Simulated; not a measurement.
# NOF: one species, many methods

Aim: compute NOF with functionals from several rungs and with coupled cluster, and see how far each lands from CCSD(T) at the basis-set limit for the atomisation energy.

Method: functionals in def2-TZVPP, the program's frozen cores in correlated methods; program: unnamed code, Gaussian basis.

Plan: LDA (SPW92), PBE-D4, revPBE-D4, BLYP-D4, r2SCAN-D4, B97M-V, PBE0-D4, B3LYP-D4, r2SCANh-D4, r2SCAN0-D4, HSE06-D4, BHLYP-D4, CAM-B3LYP-D4, LC-ωPBE, ωB97X-V, ωB97M-V, B2PLYP, PBE-QIDH; CCSD(T)/def2-SVP; CCSD(T)/def2-TZVPP; CCSD(T)/def2-QZVPP; extrapolation to the limit; RPA on PBE.

## 1. Structure used throughout

All runs share one geometry, relaxed beforehand with PBE0-D4 in a triple-zeta def2 set.

SMILES `O=NF`, 3 atoms, charge 0, spin multiplicity 1.

Atoms are counted from 1 here; the program's logs count them from 0.

Bond lengths: O1–N2 1.127 Å, N2–F3 1.483 Å. Angles: O1–N2–F3 110.4°.

## 2. LDA

This LDA is Slater exchange with PW92 correlation.

File in.yaml:

```yaml
crystal:
  periodic: [false, false, false]
  atoms:
    - {symbol: O, position_ang: [0.868348, 0.242983, 0.504737]}
    - {symbol: N, position_ang: [0.148935, -0.482541, 0.029911]}
    - {symbol: F, position_ang: [-1.017293, 0.239567, -0.534657]}
basis:
  gaussian: {orbitals: def2-TZVPP}
hamiltonian: {xc: lda}
output: {orbitals: {seedname: orbitals}}
```

On the command line:

```bash
$ dft run in.yaml --threads 2 --pin off --events-out ev --progress --plain --max-ram 32768MiB --backend cpu
```

Further steps of the session: PBE-D4 (GGA); revPBE-D4 (GGA); BLYP-D4 (GGA); r2SCAN-D4 (meta-GGA); B97M-V (meta-GGA); B3LYP-D4 (hybrid); r2SCANh-D4 (hybrid); r2SCAN0-D4 (hybrid); HSE06-D4 (hybrid); BHLYP-D4 (hybrid); CAM-B3LYP-D4 (range-separated); LC-ωPBE (range-separated); ωB97X-V (range-separated); ωB97M-V (range-separated); B2PLYP (double hybrid); PBE-QIDH (double hybrid); CCSD(T) in def2-SVP; CCSD(T) in def2-TZVPP; CCSD(T) in def2-QZVPP; RPA on PBE orbitals.

**Question.** What will the summary of the whole plan be? Wanted: atomisation energy, CCSD(T)/CBS; farthest beyond LDA; mean size of error, GGA; mean size of error, meta-GGA; mean size of error, hybrid; mean size of error, range-separated; mean size of error, double hybrid; gap, smallest and largest; T1 diagnostic.

The runs gave:

| quantity | value |
| --- | --- |
| atomisation energy, CCSD(T)/CBS | 891.5 kJ/mol |
| functionals within 4.5 kJ/mol (0.5 %) | none; nearest B2PLYP (+5.1 kJ/mol) |
| farthest beyond LDA | PBE-D4 (+151.1 kJ/mol) |
| mean size of error, GGA | 116.2 kJ/mol |
| mean size of error, meta-GGA | 22.1 kJ/mol |
| mean size of error, hybrid | 48.7 kJ/mol |
| mean size of error, range-separated | 18.7 kJ/mol |
| mean size of error, double hybrid | 24.6 kJ/mol |
| gap, smallest and largest | 3.55 eV (LDA (SPW92)), 11.98 eV (LC-ωPBE) |
| T1 diagnostic | 0.0209 |
| triples share of the correlation energy | 4.5 % |

What this shows: LDA overbinds by 354.9 kJ/mol (40 %). PBE-D4 misses by +151.1 kJ/mol. Double hybrids carry the basis error of their MP2 part in triple zeta, and no dispersion term here, so their miss is partly the set-up's. By mean error the best rung here is range-separated (18.7 kJ/mol) and the worst beyond LDA is GGA (116.2 kJ/mol). The gap between the best rungs is small, so their order is not settled. RPA and LDA stand outside this count. The reference freezes the cores and leaves out relativity and excitations past (T), so misses under about 4.5 kJ/mol can't be ranked. Hartree-Fock recovers 27 % of the binding; the rest is correlation. CCSD(T) in def2-SVP is off by -107.1 kJ/mol, more than most functionals: a good method in a small basis is no reference. The gap grows from 3.5 to 12.0 eV across the functionals, mostly with the share of exact exchange. Against the measured enthalpy of formation, CCSD(T)/CBS is off by -11.9 kJ/mol and PBE-D4 by -163.0 kJ/mol. Left out at every level are anharmonicity, which would lower the calculated values a little, and the spin-orbit lowering of the O, F atoms, which would raise them a little; core-valence correlation, missing in the reference, would lower it. T1 = 0.021 passes the customary mark of 0.02 by a little.

**Sources of the measured values.**

From CRC Handbook of Chemistry and Physics, for the gas of FNO at 298.15 K: enthalpy of formation -66.5 kJ/mol.

Timing: 23 of the runs behind this (inputs of 3 atoms) needed 0.51 to 16 s of wall time each (median 1 s), on 2 threads of AMD EPYC 7R13, plus one NVIDIA H100 GPU for one of the runs. For example: revPBE-D4/def2-TZVPP single point, 0.51 s on 2 threads; CCSD(T)/def2-SVP single point, 0.61 s on 2 threads; B3LYP-D4/def2-TZVPP single point, 0.81 s on 2 threads; r2SCANh-D4/def2-TZVPP single point, 1.1 s on 2 threads; wB97M-V/def2-TZVPP single point, 2.1 s on 2 threads; CCSD(T)/def2-QZVPP single point, 16 s on one NVIDIA H100 GPU, with 2 threads. The times give a sense of scale, and aren't a controlled comparison. The hosts and some GPUs were shared with other jobs. The program was a development build.
